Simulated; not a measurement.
ZnGeP2 (chalcopyrite): measured values beside static-lattice DFT from the program (plane waves, PAW), each functional on its own relaxed cell.

Basis and source of the measured values:
- a, c: temperature not stated; as given in Sergey N. Rashkeev, Sukit Limpijumnong, Walter R. L. Lambrecht, Physical review. B, Condensed matter (1999), arXiv:cond-mat/9809378
- gap: pseudodirect; temperature not stated; sources disagree; as given in Sergey N. Rashkeev, Sukit Limpijumnong, Walter R. L. Lambrecht, Physical review. B, Condensed matter (1999), arXiv:cond-mat/9809378

| quantity | measured | LDA |
|---|---|---|
| a (Å) | 5.463 | 5.374 |
| c (Å) | 10.740 | 10.626 |
| gap (eV) | 2.05 | 1.00 |

The LDA gap is the smallest one, which is indirect, with the valence band maximum at Γ. The direct LDA gap at Γ, the like of a pseudodirect gap, is 1.18 eV.

Where the basis is not the static lattice, differences also hold thermal and zero-point effects, which the calculations leave out.

The cell was relaxed under the symmetry of its start. Spin–orbit coupling is left out wherever it is not named.

Potentials: the later of the program's two PAW sets.

The program is a plane-wave DFT code.
